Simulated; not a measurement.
With the unnamed program at the r²SCAN level (PAW), SnS$_{2}$ in the CdI2 type structure (P-3m1) relaxes to a = 3.674 Å, c = 6.273 Å. Sn has 6 nearest neighbours from 2.58 Å (octahedral); S has 3 nearest neighbours from 2.58 Å (trigonal pyramidal). Its formation energy from the elements is -0.49 eV/atom, with no fitted shifts.

It is gapped at this level: 1.89 eV (indirect).

Measured, for comparison: gap (eV) 2.18 [indirect; temperature not stated; as given in Joseph M. Gonzalez, Ivan I. Oleynik, Physical review. B. (2016), arXiv:1609.04381] against 1.89 (no spin–orbit coupling); a (Å) 3.646 [room temperature; as given in arXiv:1803.05430] against 3.674; c (Å) 5.893 [room temperature; as given in arXiv:1803.05430] against 6.273. The calculation is for a static lattice.

The r²SCAN relaxation kept the symmetry of its start. A crystal of weakly bound layers computed without a dispersion correction: the cell and the soft elastic constants depend strongly on that. The references are the lowest solids computed at this level, not always the standard phases. Spin–orbit coupling is left out wherever it is not named.

Potentials: the later of the program's two PAW sets.
